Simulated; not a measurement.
# BSiN (triplet): wB97M-V, B2PLYP, RPA-PBE over vertical spin and charge gaps and displaced geometries, cc-pVDZ

How well do these functionals follow the top wave-function level for BSiN (triplet) over vertical spin and charge gaps and displaced geometries?

The runs use an electronic-structure code, Gaussian basis; cc-pVDZ, all electrons in the functionals, frozen cores in the correlation of double hybrids and RPA.

Plan: wB97M-V, B2PLYP, RPA-PBE, at charge 0, triplet; charge 0, singlet; charge 0, quintet; charge 1, doublet; charge 1, quartet; displaced geometry v1; displaced geometry v2.

31 further runs of the same task are left out: 6 for a known fault of the program, 11 that didn't finish, 14 set aside as unsound or not needed. Runs told in other sessions of the task aren't counted.

### Step 1. The system

The geometry is a PBE0/def2-TZVP stationary point (not a proven minimum).

3 atoms, charge 0, spin multiplicity 3.

Atoms are counted from 1 here; the program's logs count them from 0.

Bond lengths: B1–N2 1.274 Å, N2–Si3 1.674 Å. Angles: B1–N2–Si3 180.0°.

No dispersion term is added; wB97M-V holds VV10 nonlocal correlation.

The geometry shown and the zero of energy belong to the point charge 0, triplet. The yardstick, UCCSDT(Q), and other wave-function levels (R restricted, U unrestricted, valence and pair active spaces) come from earlier runs.

### Step 2. wB97M-V, charge 0, triplet

File in.yaml:

```yaml
crystal:
  periodic: [false, false, false]
  atoms:
    - {symbol: B, position_ang: [0.000000, 0.000000, -1.407767]}
    - {symbol: N, position_ang: [0.000000, 0.000000, -0.133267]}
    - {symbol: Si, position_ang: [0.000000, 0.000000, 1.541033]}
basis:
  gaussian: {orbitals: cc-pVDZ}
magnetization: {spin_polarized: true, initial_magnetization: 2}
hamiltonian: {xc: {name: wB97M-V}}
output: {orbitals: {seedname: orbitals}}
```

Run with:

```bash
> dft run in.yaml --threads 1 --pin off --events-out ev --progress --plain --max-ram 2393MiB
```

The program printed, cut to the lines that bear on the results:

```text
Functional definition: wB97M-V
  name "wB97M-V"
  cite "Mardirossian & Head-Gordon, J. Chem. Phys. 144, 214110 (2016) doi:10.1063/1.4952647"
  cite "Becke, J. Chem. Phys. 107, 8554 (1997) doi:10.1063/1.475007"
  cite "Vydrov & Van Voorhis, J. Chem. Phys. 133, 244103 (2010) doi:10.1063/1.3521275"
  # Of w^i u^j: cxij and so on, Table III.
[...]
  gx(w, u) = 1 - cx + cx01*u + cx10*w
  gss(w, u) = css00 + css04*u^4 + css10*w + css20*w^2 + css43*w^4*u^3
  gos(w, u) = cos00 + cos10*w + (cos20 + cos21*u)*w^2 + (cos60 + cos61*u)*w^6
[...]
      + integral(e_c_pw_mod_opposite_spin*gos(b97_w_opposite, b97_u_opposite)) + vv10(b, c)
454 factors; integrals over basis functions are off by at most 1.2e-3 eV
139 factors; integrals over basis functions are off by at most 1.3e-5 eV
[...]
mean field -10039.19757935 eV, -368.9337062288 hartree, gradient 6.5e-5 eV, S^2 2.021680; 0 other end points of the search recorded, 0 dependent functions left out
reference -10039.19761081 eV, -368.9337073849 hartree; 14, 12 occupied and 32, 34 virtual orbitals, 454 factors
Total energy: -10039.19761081 eV, -368.9337073849 hartree
```

Wall time 6 s (1 thread of Intel Xeon Platinum 8259CL at 2.50GHz, shared host).

From the report: ⟨S²⟩ of the determinant 2.022 (pure triplet: 2.00).

### Step 3. wB97M-V, charge 0, singlet

in.yaml: that of step 2 with these lines changed.

```diff
@@ -8,4 +8,3 @@
   gaussian: {orbitals: cc-pVDZ}
-magnetization: {spin_polarized: true, initial_magnetization: 2}
 hamiltonian: {xc: {name: wB97M-V}}
-output: {orbitals: {seedname: orbitals}}
+output: {forces: true, orbitals: {seedname: orbitals}}
```

Launched as before.

The program printed, cut to the lines that bear on the results:

```text
Functional definition: wB97M-V
  name "wB97M-V"
  cite "Mardirossian & Head-Gordon, J. Chem. Phys. 144, 214110 (2016) doi:10.1063/1.4952647"
  cite "Becke, J. Chem. Phys. 107, 8554 (1997) doi:10.1063/1.475007"
  cite "Vydrov & Van Voorhis, J. Chem. Phys. 133, 244103 (2010) doi:10.1063/1.3521275"
  # Of w^i u^j: cxij and so on, Table III.
[...]
  gx(w, u) = 1 - cx + cx01*u + cx10*w
  gss(w, u) = css00 + css04*u^4 + css10*w + css20*w^2 + css43*w^4*u^3
  gos(w, u) = cos00 + cos10*w + (cos20 + cos21*u)*w^2 + (cos60 + cos61*u)*w^6
[...]
      + integral(e_c_pw_mod_opposite_spin*gos(b97_w_opposite, b97_u_opposite)) + vv10(b, c)
454 factors; integrals over basis functions are off by at most 1.2e-3 eV
139 factors; integrals over basis functions are off by at most 1.3e-5 eV
[...]
mean field -10040.24016179 eV, -368.9720204265 hartree, gradient 5.7e-5 eV, S^2 0.000000; 0 other end points of the search recorded, 0 dependent functions left out
[...]
reference -10040.24019471 eV, -368.9720216364 hartree; 13, 13 occupied and 33, 33 virtual orbitals, 454 factors
Total energy: -10040.24019471 eV, -368.9720216364 hartree
Atom 0 at     0.000000     0.000000    -1.407767 Å, force    -0.000000     0.000000    -5.959347 eV/Å
Atom 1 at     0.000000     0.000000    -0.133267 Å, force    -0.000000    -0.000000     9.109884 eV/Å
Atom 2 at     0.000000     0.000000     1.541033 Å, force     0.000000    -0.000000    -3.150537 eV/Å
Dipole moment:    -0.000000     0.000000     1.418452 e Å
```

Run time: 3 s. Hardware: 1 thread of Intel Xeon Platinum 8259CL at 2.50GHz, shared host.

From charge 0, triplet: -1.043 eV.

### Step 4. wB97M-V, charge 0, quintet

in.yaml: that of step 3 with these lines changed.

```diff
@@ -8,3 +8,4 @@
   gaussian: {orbitals: cc-pVDZ}
+magnetization: {spin_polarized: true, initial_magnetization: 4}
 hamiltonian: {xc: {name: wB97M-V}}
-output: {forces: true, orbitals: {seedname: orbitals}}
+output: {orbitals: {seedname: orbitals}}
```

Launched as before.

The program printed, cut to the lines that bear on the results:

```text
Functional definition: wB97M-V
  name "wB97M-V"
  cite "Mardirossian & Head-Gordon, J. Chem. Phys. 144, 214110 (2016) doi:10.1063/1.4952647"
  cite "Becke, J. Chem. Phys. 107, 8554 (1997) doi:10.1063/1.475007"
  cite "Vydrov & Van Voorhis, J. Chem. Phys. 133, 244103 (2010) doi:10.1063/1.3521275"
  # Of w^i u^j: cxij and so on, Table III.
[...]
  gx(w, u) = 1 - cx + cx01*u + cx10*w
  gss(w, u) = css00 + css04*u^4 + css10*w + css20*w^2 + css43*w^4*u^3
  gos(w, u) = cos00 + cos10*w + (cos20 + cos21*u)*w^2 + (cos60 + cos61*u)*w^6
[...]
      + integral(e_c_pw_mod_opposite_spin*gos(b97_w_opposite, b97_u_opposite)) + vv10(b, c)
454 factors; integrals over basis functions are off by at most 1.2e-3 eV
139 factors; integrals over basis functions are off by at most 1.3e-5 eV
[...]
mean field -10035.72084744 eV, -368.8059386876 hartree, gradient 6.7e-5 eV, S^2 6.028143; 0 other end points of the search recorded, 0 dependent functions left out
reference -10035.72087772 eV, -368.8059398003 hartree; 15, 11 occupied and 31, 35 virtual orbitals, 454 factors
Total energy: -10035.72087772 eV, -368.8059398003 hartree
```

It took 5 s on 1 thread of Intel Xeon Platinum 8259CL at 2.50GHz, shared host.

From the report: ⟨S²⟩ of the determinant 6.028 (pure quintet: 6.00).

From charge 0, triplet: +3.477 eV.

### Step 5. wB97M-V, charge 1, doublet

in.yaml: that of step 4 with these lines changed.

```diff
@@ -8,3 +8,4 @@
   gaussian: {orbitals: cc-pVDZ}
-magnetization: {spin_polarized: true, initial_magnetization: 4}
+total_charge: 1
+magnetization: {spin_polarized: true, initial_magnetization: 1}
 hamiltonian: {xc: {name: wB97M-V}}
```

Same command.

The program printed, cut to the lines that bear on the results:

```text
Functional definition: wB97M-V
  name "wB97M-V"
  cite "Mardirossian & Head-Gordon, J. Chem. Phys. 144, 214110 (2016) doi:10.1063/1.4952647"
  cite "Becke, J. Chem. Phys. 107, 8554 (1997) doi:10.1063/1.475007"
  cite "Vydrov & Van Voorhis, J. Chem. Phys. 133, 244103 (2010) doi:10.1063/1.3521275"
  # Of w^i u^j: cxij and so on, Table III.
[...]
  gx(w, u) = 1 - cx + cx01*u + cx10*w
  gss(w, u) = css00 + css04*u^4 + css10*w + css20*w^2 + css43*w^4*u^3
  gos(w, u) = cos00 + cos10*w + (cos20 + cos21*u)*w^2 + (cos60 + cos61*u)*w^6
[...]
      + integral(e_c_pw_mod_opposite_spin*gos(b97_w_opposite, b97_u_opposite)) + vv10(b, c)
454 factors; integrals over basis functions are off by at most 1.2e-3 eV
139 factors; integrals over basis functions are off by at most 1.3e-5 eV
[...]
mean field -10032.74440195 eV, -368.6965563333 hartree, gradient 8.4e-5 eV, S^2 0.757950; 0 other end points of the search recorded, 0 dependent functions left out
reference -10032.74443747 eV, -368.6965576386 hartree; 13, 12 occupied and 33, 34 virtual orbitals, 454 factors
Total energy: -10032.74443747 eV, -368.6965576386 hartree
```

It took 4.7 s on 1 thread of Intel Xeon Platinum 8259CL at 2.50GHz, shared host.

From the report: ⟨S²⟩ of the determinant 0.758 (pure doublet: 0.75).

From charge 0, triplet: +6.453 eV.

### Step 6. wB97M-V, charge 1, quartet

in.yaml: that of step 5 with these lines changed.

```diff
@@ -9,3 +9,3 @@
 total_charge: 1
-magnetization: {spin_polarized: true, initial_magnetization: 1}
+magnetization: {spin_polarized: true, initial_magnetization: 3}
 hamiltonian: {xc: {name: wB97M-V}}
```

Launched as before.

The program printed, cut to the lines that bear on the results:

```text
Functional definition: wB97M-V
  name "wB97M-V"
  cite "Mardirossian & Head-Gordon, J. Chem. Phys. 144, 214110 (2016) doi:10.1063/1.4952647"
  cite "Becke, J. Chem. Phys. 107, 8554 (1997) doi:10.1063/1.475007"
  cite "Vydrov & Van Voorhis, J. Chem. Phys. 133, 244103 (2010) doi:10.1063/1.3521275"
  # Of w^i u^j: cxij and so on, Table III.
[...]
  gx(w, u) = 1 - cx + cx01*u + cx10*w
  gss(w, u) = css00 + css04*u^4 + css10*w + css20*w^2 + css43*w^4*u^3
  gos(w, u) = cos00 + cos10*w + (cos20 + cos21*u)*w^2 + (cos60 + cos61*u)*w^6
[...]
      + integral(e_c_pw_mod_opposite_spin*gos(b97_w_opposite, b97_u_opposite)) + vv10(b, c)
454 factors; integrals over basis functions are off by at most 1.2e-3 eV
139 factors; integrals over basis functions are off by at most 1.3e-5 eV
[...]
mean field -10028.39470050 eV, -368.5367077532 hartree, gradient 3.2e-5 eV, S^2 3.762447; 2 other end points of the search recorded, 0 dependent functions left out
reference -10028.39473442 eV, -368.5367089997 hartree; 14, 11 occupied and 32, 35 virtual orbitals, 454 factors
Total energy: -10028.39473442 eV, -368.5367089997 hartree
```

Wall time 6 s (1 thread of Intel Xeon Platinum 8259CL at 2.50GHz, shared host).

From the report: ⟨S²⟩ of the determinant 3.762 (pure quartet: 3.75).

From charge 0, triplet: +10.803 eV.

### Step 7. wB97M-V, displaced geometry v1

File in.yaml:

```yaml
crystal:
  periodic: [false, false, false]
  atoms:
    - {symbol: B, position_ang: [-0.015433, -0.009008, -1.386127]}
    - {symbol: N, position_ang: [-0.016266, -0.025151, -0.122780]}
    - {symbol: Si, position_ang: [0.031698, 0.034159, 1.508907]}
basis:
  gaussian: {orbitals: cc-pVDZ}
magnetization: {spin_polarized: true, initial_magnetization: 2}
hamiltonian: {xc: {name: wB97M-V}}
output: {forces: true, orbitals: {seedname: orbitals}}
```

The command is unchanged.

The program printed, cut to the lines that bear on the results:

```text
Functional definition: wB97M-V
  name "wB97M-V"
  cite "Mardirossian & Head-Gordon, J. Chem. Phys. 144, 214110 (2016) doi:10.1063/1.4952647"
  cite "Becke, J. Chem. Phys. 107, 8554 (1997) doi:10.1063/1.475007"
  cite "Vydrov & Van Voorhis, J. Chem. Phys. 133, 244103 (2010) doi:10.1063/1.3521275"
  # Of w^i u^j: cxij and so on, Table III.
[...]
  gx(w, u) = 1 - cx + cx01*u + cx10*w
  gss(w, u) = css00 + css04*u^4 + css10*w + css20*w^2 + css43*w^4*u^3
  gos(w, u) = cos00 + cos10*w + (cos20 + cos21*u)*w^2 + (cos60 + cos61*u)*w^6
[...]
      + integral(e_c_pw_mod_opposite_spin*gos(b97_w_opposite, b97_u_opposite)) + vv10(b, c)
454 factors; integrals over basis functions are off by at most 1.2e-3 eV
139 factors; integrals over basis functions are off by at most 1.3e-5 eV
[...]
mean field -10039.11718318 eV, -368.9307517239 hartree, gradient 1.5e-10 eV, S^2 2.021002; 1 other end points of the search recorded, 0 dependent functions left out
[...]
reference -10039.11721452 eV, -368.9307528754 hartree; 14, 12 occupied and 32, 34 virtual orbitals, 454 factors
Total energy: -10039.11721452 eV, -368.9307528754 hartree
Atom 0 at    -0.015433    -0.009008    -1.386127 Å, force    -0.015484    -0.008445    -1.441438 eV/Å
Atom 1 at    -0.016266    -0.025151    -0.122780 Å, force    -0.043209    -0.059067    -0.988137 eV/Å
Atom 2 at     0.031698     0.034159     1.508907 Å, force     0.058693     0.067513     2.429576 eV/Å
Dipole moment:     0.001126     0.004316    -0.211579 e Å
```

Wall time 22 s (1 thread of Intel Xeon Platinum 8259CL at 2.50GHz, shared host).

From the report: ⟨S²⟩ of the determinant 2.021 (pure triplet: 2.00).

From charge 0, triplet: +0.080 eV.

### Step 8. wB97M-V, displaced geometry v2

File in.yaml:

```yaml
crystal:
  periodic: [false, false, false]
  atoms:
    - {symbol: B, position_ang: [0.084376, 0.005225, -1.412769]}
    - {symbol: N, position_ang: [-0.080498, 0.013599, -0.126675]}
    - {symbol: Si, position_ang: [-0.003878, -0.018825, 1.539444]}
basis:
  gaussian: {orbitals: cc-pVDZ}
magnetization: {spin_polarized: true, initial_magnetization: 2}
hamiltonian: {xc: {name: wB97M-V}}
output: {forces: true, orbitals: {seedname: orbitals}}
```

Same command.

The program printed, cut to the lines that bear on the results:

```text
Functional definition: wB97M-V
  name "wB97M-V"
  cite "Mardirossian & Head-Gordon, J. Chem. Phys. 144, 214110 (2016) doi:10.1063/1.4952647"
  cite "Becke, J. Chem. Phys. 107, 8554 (1997) doi:10.1063/1.475007"
  cite "Vydrov & Van Voorhis, J. Chem. Phys. 133, 244103 (2010) doi:10.1063/1.3521275"
  # Of w^i u^j: cxij and so on, Table III.
[...]
  gx(w, u) = 1 - cx + cx01*u + cx10*w
  gss(w, u) = css00 + css04*u^4 + css10*w + css20*w^2 + css43*w^4*u^3
  gos(w, u) = cos00 + cos10*w + (cos20 + cos21*u)*w^2 + (cos60 + cos61*u)*w^6
[...]
      + integral(e_c_pw_mod_opposite_spin*gos(b97_w_opposite, b97_u_opposite)) + vv10(b, c)
454 factors; integrals over basis functions are off by at most 1.1e-3 eV
139 factors; integrals over basis functions are off by at most 1.4e-5 eV
[...]
mean field -10039.17456224 eV, -368.9328603654 hartree, gradient 2.2e-8 eV, S^2 2.023635; 1 other end points of the search recorded, 0 dependent functions left out
[...]
reference -10039.17459384 eV, -368.9328615266 hartree; 14, 12 occupied and 32, 34 virtual orbitals, 454 factors
Total energy: -10039.17459384 eV, -368.9328615266 hartree
Atom 0 at     0.084376     0.005225    -1.412769 Å, force    -0.206115     0.018392     0.979158 eV/Å
Atom 1 at    -0.080498     0.013599    -0.126675 Å, force     0.218789    -0.006706    -2.056260 eV/Å
Atom 2 at    -0.003878    -0.018825     1.539444 Å, force    -0.012675    -0.011686     1.077103 eV/Å
Dipole moment:     0.036527    -0.003062    -0.189209 e Å
```

Wall time 14 s (1 thread of Intel Xeon Platinum 8259CL at 2.50GHz, shared host).

From the report: ⟨S²⟩ of the determinant 2.024 (pure triplet: 2.00).

From charge 0, triplet: +0.023 eV.

### Step 9. B2PLYP, charge 0, triplet

File in.yaml:

```yaml
crystal:
  periodic: [false, false, false]
  atoms:
    - {symbol: B, position_ang: [0.000000, 0.000000, -1.407767]}
    - {symbol: N, position_ang: [0.000000, 0.000000, -0.133267]}
    - {symbol: Si, position_ang: [0.000000, 0.000000, 1.541033]}
basis:
  gaussian: {orbitals: cc-pVDZ}
magnetization: {spin_polarized: true, initial_magnetization: 2}
hamiltonian: {xc: {name: B2PLYP}}
correlation: {electrons: outside_noble_gas}
```

Same command.

The program printed, cut to the lines that bear on the results:

```text
Functional definition: B2PLYP
  name "B2PLYP"
  cite "Grimme, J. Chem. Phys. 124, 034108 (2006) doi:10.1063/1.2148954"
  cite "Becke, Phys. Rev. A 38, 3098 (1988) doi:10.1103/PhysRevA.38.3098"
  cite "Lee, Yang & Parr, Phys. Rev. B 37, 785 (1988) doi:10.1103/PhysRevB.37.785"
[...]
454 factors; integrals over basis functions are off by at most 1.2e-3 eV
[...]
mean field -10032.35800278 eV, -368.6823564258 hartree, gradient 3.1e-6 eV, S^2 2.044088; 1 other end points of the search recorded, 0 dependent functions left out
7 core orbitals not correlated: weight in the atoms' cores, before any rotation towards them, 1.000 or more for the frozen orbitals, at most 0.000 for the correlated occupied ones
reference -10032.35812461 eV, -368.6823609028 hartree; 7, 5 occupied and 32, 34 virtual orbitals, 454 factors
second order -9.38139763 eV of doubles, -0.00000000 eV of singles
Total energy: -10034.89110197 eV, -368.7754461039 hartree
```

Wall time 2.5 s (1 thread of Intel Xeon Platinum 8259CL at 2.50GHz, shared host).

From the report: ⟨S²⟩ of the determinant 2.044 (pure triplet: 2.00).

### Step 10. B2PLYP, charge 0, singlet

in.yaml: that of step 9 with these lines changed.

```diff
@@ -8,3 +8,2 @@
   gaussian: {orbitals: cc-pVDZ}
-magnetization: {spin_polarized: true, initial_magnetization: 2}
 hamiltonian: {xc: {name: B2PLYP}}
```

Same command.

The program printed, cut to the lines that bear on the results:

```text
Functional definition: B2PLYP
  name "B2PLYP"
  cite "Grimme, J. Chem. Phys. 124, 034108 (2006) doi:10.1063/1.2148954"
  cite "Becke, Phys. Rev. A 38, 3098 (1988) doi:10.1103/PhysRevA.38.3098"
  cite "Lee, Yang & Parr, Phys. Rev. B 37, 785 (1988) doi:10.1103/PhysRevB.37.785"
[...]
454 factors; integrals over basis functions are off by at most 1.2e-3 eV
[...]
mean field -10032.89022198 eV, -368.7019151206 hartree, gradient 8.4e-7 eV, S^2 0.000000; 2 other end points of the search recorded, 0 dependent functions left out
7 core orbitals not correlated: weight in the atoms' cores, before any rotation towards them, 1.000 or more for the frozen orbitals, at most 0.000 for the correlated occupied ones
reference -10032.89034080 eV, -368.7019194871 hartree; 6, 6 occupied and 33, 33 virtual orbitals, 454 factors
second order -10.32452461 eV of doubles, -0.00000000 eV of singles
Total energy: -10035.67796245 eV, -368.8043626930 hartree
```

It took 1.8 s on 1 thread of Intel Xeon Platinum 8259CL at 2.50GHz, shared host.

From charge 0, triplet: -0.787 eV.

### Step 11. B2PLYP, charge 0, quintet

in.yaml: that of step 10 with these lines changed.

```diff
@@ -8,2 +8,3 @@
   gaussian: {orbitals: cc-pVDZ}
+magnetization: {spin_polarized: true, initial_magnetization: 4}
 hamiltonian: {xc: {name: B2PLYP}}
```

The command is unchanged.

The program printed, cut to the lines that bear on the results:

```text
Functional definition: B2PLYP
  name "B2PLYP"
  cite "Grimme, J. Chem. Phys. 124, 034108 (2006) doi:10.1063/1.2148954"
  cite "Becke, Phys. Rev. A 38, 3098 (1988) doi:10.1103/PhysRevA.38.3098"
  cite "Lee, Yang & Parr, Phys. Rev. B 37, 785 (1988) doi:10.1103/PhysRevB.37.785"
[...]
454 factors; integrals over basis functions are off by at most 1.2e-3 eV
[...]
mean field -10029.34548572 eV, -368.5716484656 hartree, gradient 1.7e-6 eV, S^2 6.046160; 3 other end points of the search recorded, 0 dependent functions left out
7 core orbitals not correlated: weight in the atoms' cores, before any rotation towards them, 1.000 or more for the frozen orbitals, at most 0.000 for the correlated occupied ones
reference -10029.34560563 eV, -368.5716528721 hartree; 8, 4 occupied and 31, 35 virtual orbitals, 454 factors
second order -8.68853232 eV of doubles, -0.00000000 eV of singles
Total energy: -10031.69150935 eV, -368.6578632440 hartree
```

It took 4.8 s on 1 thread of Intel Xeon Platinum 8259CL at 2.50GHz, shared host.

From the report: ⟨S²⟩ of the determinant 6.046 (pure quintet: 6.00).

From charge 0, triplet: +3.200 eV.

### Step 12. B2PLYP, charge 1, doublet

in.yaml: that of step 11 with these lines changed.

```diff
@@ -8,3 +8,4 @@
   gaussian: {orbitals: cc-pVDZ}
-magnetization: {spin_polarized: true, initial_magnetization: 4}
+total_charge: 1
+magnetization: {spin_polarized: true, initial_magnetization: 1}
 hamiltonian: {xc: {name: B2PLYP}}
```

Launched as before.

The program printed, cut to the lines that bear on the results:

```text
Functional definition: B2PLYP
  name "B2PLYP"
  cite "Grimme, J. Chem. Phys. 124, 034108 (2006) doi:10.1063/1.2148954"
  cite "Becke, Phys. Rev. A 38, 3098 (1988) doi:10.1103/PhysRevA.38.3098"
  cite "Lee, Yang & Parr, Phys. Rev. B 37, 785 (1988) doi:10.1103/PhysRevB.37.785"
[...]
454 factors; integrals over basis functions are off by at most 1.2e-3 eV
[...]
mean field -10025.89317800 eV, -368.4447784971 hartree, gradient 1.6e-6 eV, S^2 0.758952; 0 other end points of the search recorded, 0 dependent functions left out
7 core orbitals not correlated: weight in the atoms' cores, before any rotation towards them, 1.000 or more for the frozen orbitals, at most 0.000 for the correlated occupied ones
reference -10025.89330332 eV, -368.4447831025 hartree; 6, 5 occupied and 33, 34 virtual orbitals, 454 factors
second order -8.95811947 eV of doubles, -0.00000000 eV of singles
Total energy: -10028.31199558 eV, -368.5336684034 hartree
```

It took 2.1 s on 1 thread of Intel Xeon Platinum 8259CL at 2.50GHz, shared host.

From the report: ⟨S²⟩ of the determinant 0.759 (pure doublet: 0.75).

From charge 0, triplet: +6.579 eV.

### Step 13. B2PLYP, charge 1, quartet

in.yaml: that of step 12 with these lines changed.

```diff
@@ -9,3 +9,3 @@
 total_charge: 1
-magnetization: {spin_polarized: true, initial_magnetization: 1}
+magnetization: {spin_polarized: true, initial_magnetization: 3}
 hamiltonian: {xc: {name: B2PLYP}}
```

The command is unchanged.

The program printed, cut to the lines that bear on the results:

```text
Functional definition: B2PLYP
  name "B2PLYP"
  cite "Grimme, J. Chem. Phys. 124, 034108 (2006) doi:10.1063/1.2148954"
  cite "Becke, Phys. Rev. A 38, 3098 (1988) doi:10.1103/PhysRevA.38.3098"
  cite "Lee, Yang & Parr, Phys. Rev. B 37, 785 (1988) doi:10.1103/PhysRevB.37.785"
[...]
454 factors; integrals over basis functions are off by at most 1.2e-3 eV
[...]
mean field -10022.05657245 eV, -368.3037858437 hartree, gradient 5.3e-6 eV, S^2 3.769019; 2 other end points of the search recorded, 0 dependent functions left out
7 core orbitals not correlated: weight in the atoms' cores, before any rotation towards them, 1.000 or more for the frozen orbitals, at most 0.000 for the correlated occupied ones
reference -10022.05670102 eV, -368.3037905685 hartree; 7, 4 occupied and 32, 35 virtual orbitals, 454 factors
second order -8.28606628 eV of doubles, -0.00000000 eV of singles
Total energy: -10024.29393892 eV, -368.3860075447 hartree
```

Run time: 2.9 s. Hardware: 1 thread of Intel Xeon Platinum 8259CL at 2.50GHz, shared host.

From the report: ⟨S²⟩ of the determinant 3.769 (pure quartet: 3.75).

From charge 0, triplet: +10.597 eV.

(Continued in part 2 of 2.)
